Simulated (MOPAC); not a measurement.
Job for MOPAC: AM1 on C2H2 (SMILES C#C).

```
AM1 1SCF PRECISE CHARGE=0 THREADS=1
C2H2

C      0.42229757 1    -0.24328049 1    -0.58113659 1
C     -0.33587133 1     0.00520841 1     0.31109152 1
H      1.09553213 1    -0.46375577 1    -1.37326245 1
H     -1.00565897 1     0.22474297 1     1.10641608 1
```

Output:

```
*******************************************************************************
 **                                                                           **
 **                              MOPAC v23.2.5                                **
 **                                                                           **
 *******************************************************************************
 ** MOPAC's Digital Object Identifier: https://doi.org/10.5281/zenodo.6511958 **
 **                                                                           **
 ** Please cite the open-source release paper for use of this MOPAC version:  **
 ** J. E. Moussa and J. J. P. Stewart (2026)                                  **
 ** MOPAC: An open-source semiempirical molecular orbital program             **
 ** J. Open Source Softw., 11(119), 8025, https://doi.org/10.21105/joss.08025 **
 *******************************************************************************

                              AM1 CALCULATION RESULTS

 *******************************************************************************
 *  AM1        - The AM1 Hamiltonian to be used
 *
 *
 *
 *                 CHARGE ON SYSTEM = 0
 *
 *
 *
 *  PRECISE    - TIGHTER CRITERIA TO BE USED
 *  1SCF       - DO 1 SCF AND THEN STOP
 *  THREADS=1  - MULTI-THREADING NOT USED
 *  T=         - A TIME OF 172800.0 SECONDS REQUESTED
 *  DUMP=N     - RESTART FILE WRITTEN EVERY 7200.0 SECONDS REQUESTED
 *******************************************************************************
AM1 1SCF PRECISE CHARGE=0 THREADS=1
 C2H2

   ATOM   CHEMICAL          X               Y               Z
  NUMBER   SYMBOL      (ANGSTROMS)     (ANGSTROMS)     (ANGSTROMS)

     1       C          0.42229757  *  -0.24328049  *  -0.58113659  *
     2       C         -0.33587133  *   0.00520841  *   0.31109152  *
     3       H          1.09553213  *  -0.46375577  *  -1.37326245  *
     4       H         -1.00565897  *   0.22474297  *   1.10641608  *



          CARTESIAN COORDINATES

    NO.       ATOM           X           Y           Z

     1         C          0.4223     -0.2433     -0.5811
     2         C         -0.3359      0.0052      0.3111
     3         H          1.0955     -0.4638     -1.3733
     4         H         -1.0057      0.2247      1.1064

  H: (AM1): M.J.S. DEWAR ET AL, J. AM. CHEM. SOC. 107 3902-3909 (1985)
  C: (AM1): M.J.S. DEWAR ET AL, J. AM. CHEM. SOC. 107 3902-3909 (1985)

           Empirical Formula: C2 H2  =     4 atoms



      MOLECULAR POINT GROUP   :   D*h


      RHF CALCULATION, NO. OF DOUBLY OCCUPIED LEVELS = 5


 -------------------------------------------------------------------------------
 AM1 1SCF PRECISE CHARGE=0 THREADS=1
 C2H2



     1SCF WAS SPECIFIED, SO BFGS WAS NOT USED
     SCF FIELD WAS ACHIEVED


                              AM1 CALCULATION
                                                       MOPAC v23.2.5 Linux




          FINAL HEAT OF FORMATION =         54.78934 KCAL/MOL =     229.23859 KJ/MOL


          COSMO AREA              =         66.90 SQUARE ANGSTROMS
          COSMO VOLUME            =         49.33 CUBIC ANGSTROMS

          IONIZATION POTENTIAL    =         11.484686 EV
          HOMO LUMO ENERGIES (EV) =        -11.485  2.050
          NO. OF FILLED LEVELS    =          5
          MOLECULAR WEIGHT        =         26.0378         POINT GROUP:  D*h

          MOLECULAR DIMENSIONS (Angstroms)

            Atom       Atom       Distance
            H     4    H     3     3.32232
            C     2    H     4     0.00324
            C     2    C     1     0.00009


          SCF CALCULATIONS        =          1





   ATOM   CHEMICAL          X               Y               Z
  NUMBER   SYMBOL      (ANGSTROMS)     (ANGSTROMS)     (ANGSTROMS)

     1       C          0.42229757  *  -0.24328049  *  -0.58113659  *
     2       C         -0.33587133  *   0.00520841  *   0.31109152  *
     3       H          1.09553213  *  -0.46375577  *  -1.37326245  *
     4       H         -1.00565897  *   0.22474297  *   1.10641608  *

                             CARTESIAN COORDINATES

   1    C        0.422297570    -0.243280490    -0.581136590
   2    C       -0.335871330     0.005208410     0.311091520
   3    H        1.095532130    -0.463755770    -1.373262450
   4    H       -1.005658970     0.224742970     1.106416080


           Empirical Formula: C2 H2  =     4 atoms



      MOLECULAR POINT GROUP   :   D*h


                  EIGENVALUES
 -32.99502 -20.62917 -15.44024 -11.48469 -11.48469   2.05010   2.05015   3.58033
   5.11410   6.73955


              NET ATOMIC CHARGES AND DIPOLE CONTRIBUTIONS

  ATOM NO.   TYPE          CHARGE      No. of ELECS.   s-Pop       p-Pop
    1          C          -0.218716        4.2187     1.26076     2.95796
    2          C          -0.218717        4.2187     1.26076     2.95796
    3          H           0.218715        0.7813     0.78128
    4          H           0.218718        0.7813     0.78128
 DIPOLE           X         Y         Z       TOTAL
 POINT-CHG.     0.004    -0.001     0.003     0.005
 HYBRID         0.000    -0.000     0.000     0.000
 SUM            0.004    -0.001     0.004     0.005


          ATOMIC ORBITAL ELECTRON POPULATIONS

     Atom    s        px        py        pz
    1  C   1.26076   0.98274   0.99815   0.97707
    2  C   1.26076   0.98313   0.99818   0.97665
    3  H   0.78128
    4  H   0.78128

 **********************
 *                    *
 * JOB ENDED NORMALLY *
 *                    *
 **********************




 == MOPAC DONE ==
```

The run finished.

Cost: about 0.03 core-seconds (a rough figure).
